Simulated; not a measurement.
**H2CO (formaldehyde): a chain of runs**

Wanted: a series of 48 runs (HF/STO-3G, UHF/STO-3G, HF/3-21G, UHF/3-21G, HF/6-31G*, UHF/6-31G*, B3LYP/6-31G*, UB3LYP/6-31G*, and more) of CH2O. 

The results are computed with an electronic-structure code.

**Measured values to compare with.**

NIST CCCBDB quotes, for the gas: vertical ionisation energy 10.88 eV; adiabatic ionisation energy 10.88 eV.

How close the calculation comes is told below.

## 1. The structure to begin with

H2CO has 4 atoms, charge 0, and is taken as a singlet. As SMILES, `C=O`. Geometry: relaxed at PBE0-D4/def2-TZVP. The run starts from this shape.

Bond lengths: C1–O2 1.195 Å, C1–H3 1.109 Å, C1–H4 1.109 Å. Angles: O2–C1–H3 122.0°, O2–C1–H4 122.0°, H3–C1–H4 116.0°.

## 2. A structure relaxation at HF/STO-3G (run 1)

in.yaml reads:

```yaml
crystal:
  periodic: [false, false, false]
  atoms:
    - {symbol: C, position_ang: [-0.002800, -0.002200, -0.003300]}
    - {symbol: O, position_ang: [0.692000, 0.544400, 0.801300]}
    - {symbol: H, position_ang: [-0.544800, 0.559700, -0.790500]}
    - {symbol: H, position_ang: [-0.144300, -1.101900, -0.007500]}
basis:
  gaussian: {orbitals: STO-3G}
hamiltonian: {xc: hf}
relax: {f_tol: 0.002}
output: {orbitals: {seedname: orbitals}}
```

On the command line:

```sh
dft run in.yaml --threads 1 --pin off --max-ram 3480MiB --events-out events.jsonl --progress --plain --runs-dir runs
```

The log of the run:

```text
Warning: RAYON_NUM_THREADS=1 ignored (pool sized by the plan → 1); use --threads N
The last accepted step is kept in runs//last_step.txt (removed where the run ends without a failure and the disk answers)
[... 56 lines left out ...]
Total energy: -3057.31751996 eV, -112.3543465343 hartree
[... 4 lines left out ...]
Dipole moment:    -0.186023    -0.146316    -0.215336 e Å
```

Run time: 1.2 s. Hardware: 1 thread of Arm Neoverse V1, shared host.

Step by step:

```
step  energy from the first frame kept (eV)  largest force (eV/Å)
   1                                 0.0000                2.5678
   2                                -0.0313                0.3079
   3                                 0.1284                2.5379
   4                                -0.0318                0.0176
   5                                -0.0318                0.0205
   6                                -0.0318                0.0058
   7                                -0.0318                0.0001
```

After the run. Bond lengths: C1–O2 1.217 Å, C1–H3 1.101 Å, C1–H4 1.101 Å. Angles: O2–C1–H3 122.7°, O2–C1–H4 122.7°, H3–C1–H4 114.5°.

## 3. Vibrational wavenumbers at HF/STO-3G (run 2)

job.yaml reads:

```yaml
crystal:
  periodic: [false, false, false]
  atoms:
    - symbol: C
      position_ang: [-0.003679, -0.002915, -0.004288]
    - symbol: O
      position_ang: [0.703688, 0.553461, 0.814545]
    - symbol: H
      position_ang: [-0.547320, 0.543534, -0.790985]
    - symbol: H
      position_ang: [-0.152589, -1.094080, -0.019272]
basis:
  gaussian: {orbitals: STO-3G}
hamiltonian: {xc: hf}
phonons: {temperatures: {t_min: 298.15, t_max: 298.15, t_step: 1}}
```

On the command line:

```sh
dft run job.yaml --threads 1 --pin off --max-ram 3480MiB --events-out events.jsonl --progress --plain --runs-dir runs
```

The log of the run:

```text
Warning: RAYON_NUM_THREADS=1 ignored (pool sized by the plan → 1); use --threads N
[... 55 lines left out ...]
Total energy: -3057.31751992 eV, -112.3543465330 hartree
[... 4 lines left out ...]
Dipole moment:    -0.186023    -0.146315    -0.215336 e Å
Vibrations: 1278.60 1397.38 1767.13 2099.23 3498.40 3645.26 cm⁻¹, zero-point energy 0.848423 eV
```

It took 0.54 s on 1 thread of Arm Neoverse V1, shared host.

Runs 3 to 14 aren't shown in full; the table further down has their settings and results.

## 4. The doublet cation: a single-point energy at UB3LYP/6-31G(d) (Cartesian functions) (run 15)

run.yaml reads:

```yaml
basis:
  gaussian:
    orbitals: "6-31G*"
crystal:
  periodic: [false, false, false]
  atoms:
    - {symbol: C, position_ang: [-0.002469, -0.001960, -0.002885]}
    - {symbol: O, position_ang: [0.698878, 0.549738, 0.809109]}
    - {symbol: H, position_ang: [-0.547940, 0.554954, -0.793698]}
    - {symbol: H, position_ang: [-0.148369, -1.102731, -0.012526]}
total_charge: 1
magnetization:
  spin_polarized: true
  initial_magnetization: 1
hamiltonian:
  xc: {name: B3LYP}
```

On the command line:

```sh
dft run run.yaml --threads 1 --pin off --max-ram 3480MiB --events-out events.jsonl --progress --plain --runs-dir runs
```

The log of the run:

```text
Warning: RAYON_NUM_THREADS=1 ignored (pool sized by the plan → 1); use --threads N
Functional definition: B3LYP
  name "B3LYP"
  parameter a0 = 0.2
  parameter ax = 0.72
  parameter ac = 0.81
  exchange = (1 - a0 - ax)*slater_x + ax*b88_x + a0*exact_x
  correlation = (1 - ac)*vwn_rpa_c + ac*lyp_c
336 factors; integrals over basis functions are off by at most 8.3e-4 eV
mean field evaluation 1: about -3094.6791 eV, gradient 5.1e1 eV
mean field evaluation 2: about -3060.7077 eV, gradient 9.8e1 eV
mean field evaluation 4: about -3104.8305 eV, gradient 5.7e0 eV
mean field evaluation 8: about -3104.9784 eV, gradient 8.7e-2 eV
mean field evaluation 16: about -3104.9785 eV, gradient 2.2e-6 eV
mean field -3104.97848434 eV, -114.1058546695 hartree, gradient 2.2e-6 eV, S^2 0.758280; 0 other end points of the search recorded, 0 dependent functions left out
reference -3104.97860772 eV, -114.1058592037 hartree; 8, 7 occupied and 26, 27 virtual orbitals, 336 factors
Total energy: -3104.97860772 eV, -114.1058592037 hartree
```

It took 0.66 s on 1 thread of Arm Neoverse V1, shared host.

Runs 16 to 47 aren't shown in full; the table further down has their settings and results.

## 5. The doublet cation: a structure relaxation at U-r2SCAN/def2-TZVP (run 48)

run.yaml reads:

```yaml
crystal:
  periodic: [false, false, false]
  atoms:
    - symbol: C
      position_ang: [-0.002856, -0.002254, -0.003317]
    - symbol: O
      position_ang: [0.694330, 0.546229, 0.803991]
    - symbol: H
      position_ang: [-0.546295, 0.560269, -0.792533]
    - symbol: H
      position_ang: [-0.145079, -1.104244, -0.008142]
basis:
  gaussian:
    orbitals: def2-TZVP
total_charge: 1
magnetization:
  spin_polarized: true
  initial_magnetization: 1
hamiltonian:
  xc: r2scan
relax: {}
```

On the command line:

```sh
dft run run.yaml --threads 1 --pin off --max-ram 3480MiB --events-out events.jsonl --progress --plain --runs-dir runs
```

The log of the run, cut to the lines that bear on the results:

```text
Warning: RAYON_NUM_THREADS=1 ignored (pool sized by the plan → 1); use --threads N
[... 1 set-up line as earlier in the session ...]
[... 7 lines left out ...]
419 factors; their error is unknown
[... 10 lines left out ...]
419 factors; their error is unknown
[... 5 lines left out ...]
419 factors; their error is unknown
[... 5 lines left out ...]
419 factors; their error is unknown
[... 5 lines left out ...]
419 factors; their error is unknown
[... 3 lines left out ...]
Total energy: -3104.66955902 eV, -114.0945018734 hartree
[... 4 lines left out ...]
Dipole moment:    -0.372115    -0.292919    -0.431252 e Å
```

It took 11 s on 1 thread of Arm Neoverse V1, shared host; peak memory 0.12 GiB.

Steps, from the record of the run:

```
step  energy from the first frame kept (eV)  largest force (eV/Å)
   1                                 0.0000                1.0796
   2                                -0.0153                0.2688
   3                                 0.0054                0.7887
   4                                -0.0182                0.0124
```

After the run. Bond lengths: C1–O2 1.187 Å, C1–H3 1.121 Å, C1–H4 1.121 Å. Angles: O2–C1–H3 120.2°, O2–C1–H4 120.2°, H3–C1–H4 119.6°.

## 6. Overview of the runs

```
run                                level         task  walk f tol  partner  energy (Eh)  dipole moment (D)  wall time
  1                            HF/STO-3G     optimise       0.002     base  -112.354347               1.54      1.2 s
  2                            HF/STO-3G  frequencies           –     base  -112.354347               1.54     0.54 s
  3                           UHF/STO-3G       energy           –   cation  -112.085757                  –     0.06 s
  4                           UHF/STO-3G     optimise           –   cation  -112.095820                  –      1.1 s
  5                             HF/3-21G     optimise       0.002     base  -113.221815               2.66      1.3 s
  6                             HF/3-21G  frequencies           –     base  -113.221816               2.66     0.62 s
  7                            UHF/3-21G       energy           –   cation  -112.877588                  –      0.1 s
  8                            UHF/3-21G     optimise           –   cation  -112.880139                  –     0.92 s
  9      HF/6-31G* (Cartesian functions)     optimise       0.002     base  -113.866331               2.67      1.9 s
 10      HF/6-31G* (Cartesian functions)  frequencies           –     base  -113.866331               2.67      1.3 s
 11     UHF/6-31G* (Cartesian functions)       energy           –   cation  -113.518759                  –     0.16 s
 12     UHF/6-31G* (Cartesian functions)     optimise           –   cation  -113.521443                  –      1.9 s
 13   B3LYP/6-31G* (Cartesian functions)     optimise       0.002     base  -114.500473               2.19      3.9 s
 14   B3LYP/6-31G* (Cartesian functions)  frequencies           –     base  -114.500473               2.19      3.3 s
 15  UB3LYP/6-31G* (Cartesian functions)       energy           –   cation  -114.105859                  –     0.66 s
 16  UB3LYP/6-31G* (Cartesian functions)     optimise           –   cation  -114.106615                  –      5.4 s
 17                         PBE/def2-SVP     optimise       0.002     base  -114.283433               1.96      4.5 s
 18                         PBE/def2-SVP  frequencies           –     base  -114.283433               1.96      2.7 s
 19                        UPBE/def2-SVP       energy           –   cation  -113.892993                  –      0.6 s
 20                        UPBE/def2-SVP     optimise           –   cation  -113.893815                  –      4.5 s
 21     MP2/6-31G* (Cartesian functions)     optimise       0.002     base  -114.167746               2.28      2.3 s
 22     MP2/6-31G* (Cartesian functions)  frequencies           –     base  -114.167746               2.28      1.7 s
 23    UMP2/6-31G* (Cartesian functions)       energy           –   cation  -113.767467                  –     0.24 s
 24    UMP2/6-31G* (Cartesian functions)     optimise           –   cation  -113.769151                  –      2.2 s
 25                           HF/cc-pVTZ     optimise       0.002     base  -113.913224               2.65      3.6 s
 26                           HF/cc-pVTZ  frequencies           –     base  -113.913224               2.65      2.8 s
 27                          UHF/cc-pVTZ       energy           –   cation  -113.565344                  –      0.5 s
 28                          UHF/cc-pVTZ     optimise           –   cation  -113.567585                  –      3.3 s
 29                      SVWN5/def2-TZVP     optimise       0.002     base  -113.640113               2.19      4.2 s
 30                      SVWN5/def2-TZVP  frequencies           –     base  -113.640113               2.19      3.6 s
 31                     USVWN5/def2-TZVP       energy           –   cation  -113.240015                  –      0.6 s
 32                     USVWN5/def2-TZVP     optimise           –   cation  -113.241374                  –      4.8 s
 33                       B2PLYP/cc-pVTZ     optimise       0.002     base  -114.463310               2.29       21 s
 34                       B2PLYP/cc-pVTZ  frequencies           –     base  -114.463310               2.29       26 s
 35                         BLYP/cc-pVTZ     optimise       0.002     base  -114.523132               2.15      7.2 s
 36                         BLYP/cc-pVTZ  frequencies           –     base  -114.523132               2.15      5.7 s
 37                        UBLYP/cc-pVTZ       energy           –   cation  -114.132407                  –      1.6 s
 38                        UBLYP/cc-pVTZ     optimise           –   cation  -114.133183                  –      9.9 s
 39                         CCSD/cc-pVDZ     optimise       0.002     base  -114.208911               2.14       12 s
 40                         CCSD/cc-pVDZ  frequencies           –     base  -114.208911               2.14       14 s
 41                        UCCSD/cc-pVDZ       energy           –   cation  -113.825728                  –      1.2 s
 42                        UCCSD/cc-pVDZ     optimise           –   cation  -113.826663                  –       27 s
 43                     PBE0/aug-cc-pVTZ     optimise       0.002     base  -114.416130               2.37       13 s
 44                     PBE0/aug-cc-pVTZ  frequencies           –     base  -114.416130               2.37       20 s
 45                     r2SCAN/def2-TZVP     optimise       0.002     base  -114.485561               2.25      8.7 s
 46                     r2SCAN/def2-TZVP  frequencies           –     base  -114.485561               2.25       21 s
 47                   U-r2SCAN/def2-TZVP       energy           –   cation  -114.093834                  –      2.1 s
 48                   U-r2SCAN/def2-TZVP     optimise           –   cation  -114.094502                  –       11 s
```

## 7. Results

| quantity | value |
| --- | --- |
| doublet cation, run 48: total energy at the end | -114.09450 Eh |
| doublet cation, run 48: ⟨S²⟩ | 0.761 |
| vertical ionisation energy (to the doublet cation), HF/6-31G* | 9.458 eV |
| vertical ionisation energy (to the doublet cation), MP2/6-31G* | 10.892 eV |
| vertical ionisation energy (to the doublet cation), BLYP/cc-pVTZ | 10.632 eV |
| vertical ionisation energy (to the doublet cation), r2SCAN/def2-TZVP | 10.659 eV |
| adiabatic ionisation energy (to the doublet cation, no zero-point term), HF/3-21G | 9.297 eV |
| adiabatic ionisation energy (to the doublet cation, no zero-point term), HF/cc-pVTZ | 9.405 eV |
| adiabatic ionisation energy (to the doublet cation, no zero-point term), SVWN5/def2-TZVP | 10.850 eV |
| adiabatic ionisation energy (to the doublet cation, no zero-point term), CCSD/cc-pVDZ | 10.401 eV |

In words: At HF/6-31G*: removing an electron at fixed nuclei costs 9.46 eV (913 kJ/mol). The measured vertical value is 10.88 eV (NIST CCCBDB): this level is 1.42 eV (13 %) too low. At MP2/6-31G*: the vertical ionisation energy comes to 10.89 eV (251 kcal/mol). The measured vertical value is 10.88 eV (NIST CCCBDB): this level is 0.01 eV (0.1 %) too high. At BLYP/cc-pVTZ: removing an electron at fixed nuclei costs 10.63 eV (245 kcal/mol). The measured vertical value is 10.88 eV (NIST CCCBDB): this level is 0.25 eV (2.3 %) too low. Totals of different functionals can't be ranked against each other. In run 21 the log says that unrestricted orbitals would lower the reference, so the values rest on an unstable closed-shell determinant (other closed-shell runs at this shape may share the fault). In runs 1, 2, 3, 4 the basis is minimal, so the values are rough. Spin contamination of the reference: run 4 ⟨S²⟩ = 0.96, run 3 ⟨S²⟩ = 0.86. All runs together took 4.4 min, the longest 27 s.
